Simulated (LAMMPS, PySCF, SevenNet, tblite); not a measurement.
# 3C-SiC, lattice constant a

Reference value: 4.346 Å (measured, static lattice: zero-point anharmonic expansion removed, sources range from 4.341 to 4.348; as tabulated in Mejia-Rodriguez and Trickey (2018), arXiv:1807.09216).

```tsv
level (code)	value (Å)
Gao–Weber SiC.gw (LAMMPS)	4.360
Tersoff SiC.tersoff (LAMMPS)	4.321
GFN1-xTB (tblite)	4.484
SevenNet-0 (SevenNet)	4.378
SevenNet-l3i5 (SevenNet)	4.380
PBE (PySCF)	…
Hartree–Fock (PySCF)	4.351 ± 0.02
MP2 (PySCF)	…
```

### Question
Fill in the missing entries.

### Answer

- PBE (PySCF), value (Å): 4.369 ± 0.02
- MP2 (PySCF), value (Å): 4.333 ± 0.02

Errors against the reference: Gao–Weber SiC.gw +0.32 %, Tersoff SiC.tersoff -0.58 %, GFN1-xTB +3.18 %, SevenNet-0 +0.74 %, SevenNet-l3i5 +0.78 %, PBE +0.53 %, Hartree–Fock +0.12 %, MP2 -0.30 %.

Leaving aside Gao–Weber SiC.gw, Tersoff SiC.tersoff, which can be fitted to such values or carry a doubt: Hartree–Fock (+0.12 %), MP2 (-0.30 %) and PBE (+0.53 %) can't be ranked against each other: the sizes of their errors differ by less than their bars of ± 0.02 Å. GFN1-xTB (+3.18 %) lies farthest from it.

A ± on a computed value is a rough bar: the spread of its extrapolation, a floor set from checks against published values, or a statistical error. GFN1-xTB: the method was fitted mainly to molecules. GFN1-xTB: the run uses a supercell at the zone centre in place of a k mesh.

Empirical potentials (Gao–Weber SiC.gw, Tersoff SiC.tersoff) are fitted to chosen data, which need not cover the solid at hand: agreement can be built in, and what lay outside the fit can be far off. Machine-learned potentials (SevenNet-0, SevenNet-l3i5) are trained on DFT data, which may include these solids.

Differences are worked out from the printed values.
